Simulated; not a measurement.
# BH4+ (singlet): wave-function methods side by side at scale of all distances = 1.523, cc-pVDZ, part 2 of 2

Gaussian basis; cc-pVDZ, core rule «outside noble gas», up to 1 orbitals frozen.

**9. CASSCF and MRCISD+Q, 2 electrons in 2 orbitals**

in.yaml

```yaml
crystal:
  periodic: [false, false, false]
  atoms:
    - {symbol: B, position_ang: [0.000000, 0.000000, 0.000000]}
    - {symbol: H, position_ang: [-0.023733, 1.311952, 1.294296]}
    - {symbol: H, position_ang: [-0.032475, -1.294500, 1.311563]}
    - {symbol: H, position_ang: [0.032475, 1.294500, -1.311563]}
    - {symbol: H, position_ang: [0.023733, -1.311952, -1.294296]}
basis:
  gaussian: {orbitals: cc-pVDZ}
total_charge: 1
correlation: {method: fic_mrcisd_q, electrons: outside_noble_gas, active_space: {window: {electrons: 2, orbitals: 2}}}
```

Launch:

```bash
dft run in.yaml --threads 1 --pin off --events-out ev --progress --plain --max-ram 2393MiB
```

Standard output, shortened:

```text
Functional definition: HF
  name "HF"
  cite "Fock, Z. Phys. 61, 126 (1930) doi:10.1007/BF01340294"
  parent pbe
[...]
309 factors; integrals over basis functions are off by at most 1.9e-3 eV
[...]
mean field -714.98202535 eV, -26.2751047993 hartree, gradient 4.5e-7 eV, S^2 0.000000; 0 other end points of the search recorded, 0 dependent functions left out; unrestricted orbitals would lower it
reference -714.98202535 eV, -26.2751047993 hartree; 4, 4 occupied and 30, 30 virtual orbitals, 309 factors
state -716.33254708 eV, -26.3247355576 hartree
contracted CI cycle   1: correlation 0.00000000 eV, 0.0000000000 hartree, residual 1.14e1 eV
contracted CI cycle   2: correlation -3.02486728 eV, -0.1111618222 hartree, residual 3.03e0 eV
contracted CI cycle   3: correlation -3.29671258 eV, -0.1211519525 hartree, residual 1.47e0 eV
contracted CI cycle   4: correlation -3.36032109 eV, -0.1234895224 hartree, residual 6.97e-1 eV
contracted CI cycle   5: correlation -3.37667536 eV, -0.1240905307 hartree, residual 3.50e-1 eV
contracted CI cycle   6: correlation -3.38045228 eV, -0.1242293301 hartree, residual 1.59e-1 eV
contracted CI cycle   7: correlation -3.38096055 eV, -0.1242480085 hartree, residual 4.90e-2 eV
contracted CI cycle   8: correlation -3.38101811 eV, -0.1242501239 hartree, residual 1.48e-2 eV
contracted CI cycle   9: correlation -3.38102293 eV, -0.1242503008 hartree, residual 4.39e-3 eV
contracted CI cycle  10: correlation -3.38102338 eV, -0.1242503176 hartree, residual 1.30e-3 eV
contracted CI cycle  11: correlation -3.38102342 eV, -0.1242503189 hartree, residual 3.93e-4 eV
state -716.33254708 eV, -26.3247355576 hartree; corrected -720.21018888 eV, -26.4672362652 hartree
Total energy: -720.21018888 eV, -26.4672362652 hartree
```

It took 0.33 s on 1 thread of Arm Neoverse V1, shared host.

From the report: 2 determinants; active occupations 1.71, 0.29.

**10. CASSCF and NEVPT2, 2 electrons in 2 orbitals**

in.yaml, as its differences from that of step 9:

```diff
@@ -11,2 +11,2 @@
 total_charge: 1
-correlation: {method: fic_mrcisd_q, electrons: outside_noble_gas, active_space: {window: {electrons: 2, orbitals: 2}}}
+correlation: {method: sc_nevpt2, electrons: outside_noble_gas, active_space: {window: {electrons: 2, orbitals: 2}}}
```

Launched as before.

Standard output:

```text
Functional definition: HF
  name "HF"
  cite "Fock, Z. Phys. 61, 126 (1930) doi:10.1007/BF01340294"
  parent pbe
  exchange = exact_x
  correlation = 0
309 factors; integrals over basis functions are off by at most 1.9e-3 eV
mean field evaluation 1: about -714.5143 eV, gradient 7.3e0 eV
mean field evaluation 2: about -714.5123 eV, gradient 7.3e0 eV
mean field evaluation 4: about -714.9788 eV, gradient 6.7e-1 eV
mean field evaluation 8: about -714.9820 eV, gradient 4.9e-5 eV
mean field -714.98202535 eV, -26.2751047993 hartree, gradient 4.5e-7 eV, S^2 0.000000; 0 other end points of the search recorded, 0 dependent functions left out; unrestricted orbitals would lower it
reference -714.98202535 eV, -26.2751047993 hartree; 4, 4 occupied and 30, 30 virtual orbitals, 309 factors
state -716.33254708 eV, -26.3247355576 hartree
state -716.33254708 eV, -26.3247355576 hartree; corrected -718.94045968 eV, -26.4205745778 hartree
Total energy: -718.94045968 eV, -26.4205745778 hartree
```

Wall time 0.15 s (1 thread of Arm Neoverse V1, shared host).

From the report: 2 determinants; active occupations 1.71, 0.29.

**11. CASSCF and MRCISD+Q, 6 electrons in 8 orbitals**

in.yaml, as its differences from that of step 10:

```diff
@@ -11,2 +11,2 @@
 total_charge: 1
-correlation: {method: sc_nevpt2, electrons: outside_noble_gas, active_space: {window: {electrons: 2, orbitals: 2}}}
+correlation: {method: fic_mrcisd_q, electrons: outside_noble_gas, active_space: {window: {electrons: 6, orbitals: 8}, shells: [{species: B, l: s, shell: 2}, {species: B, l: p, shell: 2}, {species: H, l: s, shell: 1}]}}
```

Same command.

Standard output, shortened:

```text
Functional definition: HF
  name "HF"
  cite "Fock, Z. Phys. 61, 126 (1930) doi:10.1007/BF01340294"
  parent pbe
[...]
626 factors; integrals over basis functions are off by at most 1.8e-7 eV
[...]
mean field -714.98202572 eV, -26.2751048129 hartree, gradient 4.5e-7 eV, S^2 0.000000; 0 other end points of the search recorded, 0 dependent functions left out; unrestricted orbitals would lower it
reference -714.98202572 eV, -26.2751048129 hartree; 4, 4 occupied and 30, 30 virtual orbitals, 626 factors
state -719.17015634 eV, -26.4290157744 hartree
contracted CI cycle   1: correlation 0.00000000 eV, 0.0000000000 hartree, residual 7.04e0 eV
contracted CI cycle   2: correlation -0.92386817 eV, -0.0339515291 hartree, residual 1.39e0 eV
contracted CI cycle   3: correlation -0.95472615 eV, -0.0350855388 hartree, residual 2.62e-1 eV
contracted CI cycle   4: correlation -0.95578131 eV, -0.0351243152 hartree, residual 4.80e-2 eV
contracted CI cycle   5: correlation -0.95581601 eV, -0.0351255906 hartree, residual 9.39e-3 eV
contracted CI cycle   6: correlation -0.95581731 eV, -0.0351256382 hartree, residual 1.91e-3 eV
contracted CI cycle   7: correlation -0.95581736 eV, -0.0351256401 hartree, residual 3.31e-4 eV
state -719.17015634 eV, -26.4290157744 hartree; corrected -720.14586808 eV, -26.4648725195 hartree
Total energy: -720.14586808 eV, -26.4648725195 hartree
Checks for a lower state left out: starts, orbital_swaps
```

Run time: 1.5 s. Hardware: 1 thread of Arm Neoverse V1, shared host.

From the report: 434 determinants; active occupations 1.92, 1.75, 1.75, 0.33, 0.15, 0.04, 0.04, 0.02.

**12. CASSCF and NEVPT2, 6 electrons in 8 orbitals**

in.yaml, as its differences from that of step 11:

```diff
@@ -11,2 +11,2 @@
 total_charge: 1
-correlation: {method: fic_mrcisd_q, electrons: outside_noble_gas, active_space: {window: {electrons: 6, orbitals: 8}, shells: [{species: B, l: s, shell: 2}, {species: B, l: p, shell: 2}, {species: H, l: s, shell: 1}]}}
+correlation: {method: sc_nevpt2, electrons: outside_noble_gas, active_space: {window: {electrons: 6, orbitals: 8}, shells: [{species: B, l: s, shell: 2}, {species: B, l: p, shell: 2}, {species: H, l: s, shell: 1}]}}
```

The command is unchanged.

Standard output:

```text
Functional definition: HF
  name "HF"
  cite "Fock, Z. Phys. 61, 126 (1930) doi:10.1007/BF01340294"
  parent pbe
  exchange = exact_x
  correlation = 0
626 factors; integrals over basis functions are off by at most 1.8e-7 eV
mean field evaluation 1: about -714.5143 eV, gradient 7.3e0 eV
mean field evaluation 2: about -714.5123 eV, gradient 7.3e0 eV
mean field evaluation 4: about -714.9788 eV, gradient 6.7e-1 eV
mean field evaluation 8: about -714.9820 eV, gradient 4.9e-5 eV
mean field -714.98202572 eV, -26.2751048129 hartree, gradient 4.5e-7 eV, S^2 0.000000; 0 other end points of the search recorded, 0 dependent functions left out; unrestricted orbitals would lower it
reference -714.98202572 eV, -26.2751048129 hartree; 4, 4 occupied and 30, 30 virtual orbitals, 626 factors
state -719.17015634 eV, -26.4290157744 hartree
state -719.17015634 eV, -26.4290157744 hartree; corrected -719.91819699 eV, -26.4565057613 hartree
Total energy: -719.91819699 eV, -26.4565057613 hartree
Checks for a lower state left out: starts, orbital_swaps
```

Wall time 0.75 s (1 thread of Arm Neoverse V1, shared host).

From the report: 434 determinants; active occupations 1.92, 1.75, 1.75, 0.33, 0.15, 0.04, 0.04, 0.02.

**13. Full CI**

in.yaml, as its differences from that of step 12:

```diff
@@ -11,2 +11,2 @@
 total_charge: 1
-correlation: {method: sc_nevpt2, electrons: outside_noble_gas, active_space: {window: {electrons: 6, orbitals: 8}, shells: [{species: B, l: s, shell: 2}, {species: B, l: p, shell: 2}, {species: H, l: s, shell: 1}]}}
+correlation: {method: fci, electrons: outside_noble_gas}
```

Same command.

Standard output, shortened:

```text
Functional definition: HF
  name "HF"
  cite "Fock, Z. Phys. 61, 126 (1930) doi:10.1007/BF01340294"
  parent pbe
[...]
626 factors; integrals over basis functions are off by at most 1.8e-7 eV
[...]
mean field -714.98202572 eV, -26.2751048129 hartree, gradient 4.5e-7 eV, S^2 0.000000; 0 other end points of the search recorded, 0 dependent functions left out; unrestricted orbitals would lower it
[...]
unrestricted determinant -716.40403404 eV, -26.3273626548 hartree, S^2 1.4032
1 core orbitals not correlated: weight in the atoms' cores, before any rotation towards them, 1.000 or more for the frozen orbitals, at most 0.000 for the correlated occupied ones
reference -714.98202572 eV, -26.2751048129 hartree; 3, 3 occupied and 30, 30 virtual orbitals, 626 factors
state -720.16624091 eV, -26.4656212073 hartree
Total energy: -720.16624091 eV, -26.4656212073 hartree
```

Wall time 17 s (1 thread of Arm Neoverse V1, shared host); peak memory 0.4 GiB.

From the report: 3,759,016 determinants, symmetry Ag.

**14. Natural occupations**

Natural occupations of the FCI state about the gap (report; correlated orbitals 1 to 10): 1.918, 1.766, 1.766, 0.293, 0.131, 0.039, 0.039, 0.019, 0.006, 0.003. The count of effectively unpaired electrons, Σ n²(2 − n)², is 0.69; a single determinant of this spin has 0.

**15. Misses and costs**

The yardstick is full CI for this spin, exact in this basis with these frozen cores. Rows without a time come out of other runs: HF, MP2 and CCSD of CCSD(T), CCSDT of CCSDT(Q), CASSCF and MRCISD of the multireference runs.

Differences are taken before rounding.

```
          method  energy from the lowest RHF (meV)  from FCI (meV)    time
             RHF                               0.0         +5184.2        
             UHF                           -1422.0         +3762.2        
            RMP2                           -3572.8         +1611.4        
            UMP2                           -3057.6         +2126.6        
            CISD                           -4420.0          +764.3  0.81 s
           RCCSD                           -4885.6          +298.6        
           UCCSD                           -4716.5          +467.7        
        RCCSD(T)                           -5125.8           +58.4  0.45 s
        UCCSD(T)                           -4944.9          +239.3     1 s
         BCCD(T)                           -5122.9           +61.3   0.6 s
          RCCSDT                           -5164.7           +19.5        
          UCCSDT                           -5135.7           +48.5        
       RCCSDT(Q)                           -5182.1            +2.1   1.3 s
       UCCSDT(Q)                           -5173.9           +10.3   6.5 s
     CASSCF pair                           -1350.5         +3833.7        
     NEVPT2 pair                           -3958.4         +1225.8  0.15 s
     MRCISD pair                           -4731.5          +452.7        
   MRCISD+Q pair                           -5228.2           -43.9  0.33 s
  CASSCF valence                           -4188.1          +996.1        
  NEVPT2 valence                           -4936.2          +248.0  0.75 s
  MRCISD valence                           -5143.9           +40.3        
MRCISD+Q valence                           -5163.8           +20.4   1.5 s
             FCI                           -5184.2               0    17 s
```

Among the levels timed on like hardware and quicker than the yardstick, those that no quicker one beats, quickest first: NEVPT2 pair (0.15 s, +1225.8 meV); MRCISD+Q pair (0.33 s, -43.9 meV); RCCSDT(Q) (1.3 s, +2.1 meV). Runs this short are mostly start-up, so their order is noise.


**16. Results**

The summary covers parts 1 to 2.

| quantity | value |
| --- | --- |
| FCI below the RHF energy | -5.1842 eV |
| RMP2 from FCI | +1611.4 meV |
| UMP2 from FCI | +2126.6 meV |
| RCCSD from FCI | +298.6 meV |
| RCCSD(T) from FCI | +58.4 meV |
| UCCSD(T) from FCI | +239.3 meV |
| RCCSDT(Q) from FCI | +2.1 meV |
| UCCSDT(Q) from FCI | +10.3 meV |
| NEVPT2 pair from FCI | +1225.8 meV |
| MRCISD+Q pair from FCI | -43.9 meV |
| NEVPT2 valence from FCI | +248.0 meV |
| levels within 1 kcal/mol (43 meV) | RCCSDT, RCCSDT(Q), UCCSDT(Q), MRCISD valence, MRCISD+Q valence |
| T1 diagnostic | 0.035 |
| effectively unpaired electrons | 0.69 |

What this shows: RCCSD(T) lands +58.4 meV from the yardstick (1.1 % of the correlation energy). CCSD(T) misses by +58.4 meV on the restricted determinant and by +239.3 meV on the unrestricted one; the two need not hold the same state or core. MRCISD+Q pair falls below full CI: the +Q correction isn't variational, and the cores differ from full CI's. The occupations show some static correlation. Of the multireference levels listed MRCISD+Q valence comes nearest in total energy (+20.4 meV), which doesn't show that its space is the better one. These misses are within one basis, not against nature.
